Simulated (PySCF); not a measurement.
## Computed and published core binding energies of `Fc1ccccc1`

What was measured (core binding energies): C 1s of C5 290.56 eV [1]; C 1s of C3/C7 290.69 eV [1]; C 1s of C4/C6 290.75 eV [1]; C 1s of C2 292.70 eV [2]; C 1s of C2 292.81 eV [1]; F 1s of F1 692.88 eV [3]. Sources and the comparison follow the method.

Compound: C₆H₅F.
Numbering: `[F:1][c:2]1[cH:3][cH:4][cH:5][cH:6][cH:7]1`

Computed, not measured: PySCF 2.14.0, delta-SCF UKS SCAN, pcX-2 on the ionised atom, pcseg-1 elsewhere, spin-free X2C. Vertical ΔSCF values, vacuum level as zero.

| atom | environment | level | this calculation (eV) | reference (eV) | difference (eV) | source |
| --- | --- | --- | --- | --- | --- | --- |
| C5 | aromatic CH carbon | C 1s | 290.44 | 290.56 | -0.12 | [1] |
| C3/C7 | aromatic CH carbon | C 1s | 290.58 | 290.69 | -0.11 | [1] |
| C4/C6 | aromatic CH carbon | C 1s | 290.64 | 290.75 | -0.11 | [1] |
| C2 | aromatic C–F carbon | C 1s | 292.74 | 292.70 | +0.04 | [2] |
| C2 | aromatic C–F carbon | C 1s | 292.74 | 292.81 | -0.07 | [1] |
| F1 | aryl fluorine | F 1s | 693.00 | 692.88 | +0.12 | [3] |

[1] measured, gas; Wang, Chong, Molecules 2025, 30, 2887 (The role of exchange energy in modeling core-electron binding energies of strongly polar bonds) Note: vertical.
[2] measured, gas; Chong, Molecules 2021, 26, 1947 (electron spectra of vapor-phase indole and four azaindoles)
[3] measured, gas; Jolly, The use of core electron binding energies as bench marks for the comparison of valence shell ionization potentials, LBL-11396 (1980); values from Bakke, Chen, Jolly 1980

Question: How far is it from the measured entries?

Answer: Over the 6 different measured values (5 distinct lines) the mean signed difference is -0.04 eV, the mean unsigned one 0.10 eV and the largest 0.12 eV. The calculation is vertical and has no vibrational structure, and measured positions depend on the energy calibration.

The listed C 1s values span 2.30 eV, from C5 (bonded to 2 C (aromatic in the SMILES) and H) to C2 (bonded to F and 2 C (aromatic in the SMILES)). The widest gap between neighbouring values is 2.10 eV, between 290.64 and 292.74 eV. Summing the Pauling electronegativity differences to the bonded atoms, each weighted by its formal bond order, gives -0.35 for the lowest site and +1.43 for the highest; no listed site has a larger sum than the highest.

The first atom of each set that the bonding makes equivalent was ionised and stands for the set. The unrestricted hole states depart most from a pure doublet (⟨S²⟩ = 0.75; over 0.85 named) for C 1s of C2 (0.85), which makes this value less certain. Isolated species at its PBE0-D3(BJ)/def2-SVP geometry, gas phase.

The PySCF run behind this (12 atoms in its input) took 38 s (wall time) on one thread (processor not recorded).
